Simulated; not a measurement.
A calculation on naphthalene C10H8 returned equilibrium volume per atom 10.52 Å³/atom, formation enthalpy -0.007 eV/atom (from graphite and H2 gas; static energies at 0 K without zero-point or thermal terms, which are large enough here to change the sign).

For reference: equilibrium volume per atom 9.47 Å³/atom (measured, 10 K, no zero-point or thermal correction, unit-cell volume / atoms in the cell; as tabulated in Loboda et al. (2018), arXiv:1809.09959).

**Question.** Which level of theory produced these numbers?
(A) LDA
(B) PBEsol
(C) r²SCAN
(D) PBE

**Answer.** B, PBEsol

The others give: LDA 8.56 Å³/atom, -0.022 eV/atom; PBE 13.03 Å³/atom, -0.021 eV/atom; r²SCAN 9.98 Å³/atom, -0.012 eV/atom.

Unless a cell is named, each level is at its own relaxed cell.

Caveats: the cell comes from a level without a dispersion term, which matters for the spacing of layers, chains or molecules (LDA, PBE, r²SCAN, PBEsol). The program's density-functional and Hartree–Fock values are scalar-relativistic unless marked +SOC, with PAW data made under PBE.
